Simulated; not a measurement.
With plane-wave PAW HSE06, Ag$_{2}$O in the cubic phase (Pn-3m; Ag on 4c, O on 2a) relaxes to a = 4.790 Å. Ag has 2 nearest neighbours from 2.07 Å (linear); O has 4 nearest neighbours from 2.07 Å (tetrahedral).

The Kohn–Sham gap is 1.11 eV (direct). The valence maximum lies at Γ and the conduction minimum at Γ. Gap from HSE06 with spin–orbit coupling: 0.96 eV (at the special points and the edges found without it).

The bulk modulus is 72.4 GPa. Bader charges are Ag +0.52, O -1.04 e.

Measured, for comparison: gap (eV) 1.20 [photoconductivity; temperature not stated; as given in Jiangang He, Cesare Franchini, Journal of Physics Condensed Matter (2017), arXiv:1706.08159] against 1.11 (0.96 with spin–orbit coupling); a (Å) 4.745 [0 K or low temperature; 15 K; as given in M. K. Gupta, R. Mittal, S. L. Chaplot et al., Journal of Applied Physics (2014), arXiv:1311.4701] against 4.790. The calculation is for a static lattice.

The cell was relaxed with HSE06 under the symmetry of its start. The run is not spin-polarised. The hybrid was solved on a coarse mesh, the path and, where they were found, the r²SCAN edge points; its band edges are the extreme levels among these. Spin–orbit coupling is left out wherever it is not named.

Potentials: the later of the program's two PAW sets.
